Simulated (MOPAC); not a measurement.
Job for MOPAC: PM6 on SiO, a point of a bond scan (R = 2.043 Å).

```
PM6 1SCF PRECISE CHARGE=0 THREADS=1
OSi

Si    -0.00000000 1    -0.00000000 1    -0.55023826 1
O      0.00000000 1     0.00000000 1     1.49252129 1
```

Output:

```
*******************************************************************************
 **                                                                           **
 **                              MOPAC v23.2.5                                **
 **                                                                           **
 *******************************************************************************
 ** MOPAC's Digital Object Identifier: https://doi.org/10.5281/zenodo.6511958 **
 **                                                                           **
 ** Please cite the open-source release paper for use of this MOPAC version:  **
 ** J. E. Moussa and J. J. P. Stewart (2026)                                  **
 ** MOPAC: An open-source semiempirical molecular orbital program             **
 ** J. Open Source Softw., 11(119), 8025, https://doi.org/10.21105/joss.08025 **
 *******************************************************************************

                              PM6 CALCULATION RESULTS

 *******************************************************************************
 *  PM6        - The PM6 Hamiltonian to be used
 *
 *
 *
 *                 CHARGE ON SYSTEM = 0
 *
 *
 *
 *  PRECISE    - TIGHTER CRITERIA TO BE USED
 *  1SCF       - DO 1 SCF AND THEN STOP
 *  THREADS=1  - MULTI-THREADING NOT USED
 *  T=         - A TIME OF 172800.0 SECONDS REQUESTED
 *  DUMP=N     - RESTART FILE WRITTEN EVERY 7200.0 SECONDS REQUESTED
 *******************************************************************************
PM6 1SCF PRECISE CHARGE=0 THREADS=1
 OSi

   ATOM   CHEMICAL          X               Y               Z
  NUMBER   SYMBOL      (ANGSTROMS)     (ANGSTROMS)     (ANGSTROMS)

     1      Si         -0.00000000  *  -0.00000000  *  -0.55023826  *
     2       O          0.00000000  *   0.00000000  *   1.49252129  *



          CARTESIAN COORDINATES

    NO.       ATOM           X           Y           Z

     1        Si         -0.0000     -0.0000     -0.5502
     2         O          0.0000      0.0000      1.4925

 General Reference for PM6:
 "Optimization of Parameters for Semiempirical Methods V: Modification of NDDO Approximations
 and Application to 70 Elements", J. J. P. Stewart, J. Mol. Mod., 13, 1173-1213 (2007)
 URL: https://link.springer.com/article/10.1007/s00894-007-0233-4

           Empirical Formula: O Si  =     2 atoms



      MOLECULAR POINT GROUP   :   C*v


      RHF CALCULATION, NO. OF DOUBLY OCCUPIED LEVELS = 5


 -------------------------------------------------------------------------------
 PM6 1SCF PRECISE CHARGE=0 THREADS=1
 OSi



     1SCF WAS SPECIFIED, SO BFGS WAS NOT USED
     SCF FIELD WAS ACHIEVED


                              PM6 CALCULATION
                                                       MOPAC v23.2.5 Linux




          FINAL HEAT OF FORMATION =         82.35467 KCAL/MOL =     344.57195 KJ/MOL


          COSMO AREA              =         86.11 SQUARE ANGSTROMS
          COSMO VOLUME            =         72.19 CUBIC ANGSTROMS

          IONIZATION POTENTIAL    =          9.326822 EV
          HOMO LUMO ENERGIES (EV) =         -9.327 -1.885
          NO. OF FILLED LEVELS    =          5
          MOLECULAR WEIGHT        =         44.0849         POINT GROUP:  C*v

          MOLECULAR DIMENSIONS (Angstroms)

            Atom       Atom       Distance
            O     2   Si     1     2.04276
            O     2   Si     1     0.00000
           Si     1    O     2     0.00000


          SCF CALCULATIONS        =          1





   ATOM   CHEMICAL          X               Y               Z
  NUMBER   SYMBOL      (ANGSTROMS)     (ANGSTROMS)     (ANGSTROMS)

     1      Si         -0.00000000  *  -0.00000000  *  -0.55023826  *
     2       O          0.00000000  *   0.00000000  *   1.49252129  *

                             CARTESIAN COORDINATES

   1   Si       -0.000000000    -0.000000000    -0.550238260
   2    O        0.000000000     0.000000000     1.492521290


           Empirical Formula: O Si  =     2 atoms



      MOLECULAR POINT GROUP   :   C*v


                  EIGENVALUES
 -23.20865 -13.86074  -9.46318  -9.32682  -9.32682  -1.88520  -1.88520  -0.73372
   1.18354   1.18354   1.76238   1.76238   3.20897


              NET ATOMIC CHARGES AND DIPOLE CONTRIBUTIONS

  ATOM NO.   TYPE          CHARGE      No. of ELECS.   s-Pop       p-Pop       d-Pop
    1         Si           0.634592        3.3654     1.93456     1.26143     0.16942
    2          O          -0.634592        6.6346     1.92920     4.70540
 DIPOLE           X         Y         Z       TOTAL
 POINT-CHG.     0.000     0.000    -6.226     6.226
 HYBRID         0.000    -0.000    -0.175     0.175
 SUM            0.000    -0.000    -6.402     6.402


          ATOMIC ORBITAL ELECTRON POPULATIONS

     Atom    s        px        py        pz      x^2-y^2     xz        z^2       yz        xy
    1 Si   1.93456   0.33716   0.33716   0.58710   0.00000   0.03582   0.09777   0.03582   0.00000
    2  O   1.92920   1.62701   1.62701   1.45137

 **********************
 *                    *
 * JOB ENDED NORMALLY *
 *                    *
 **********************




 == MOPAC DONE ==
```

The run finished.

Cost: roughly 0.020 core-seconds.
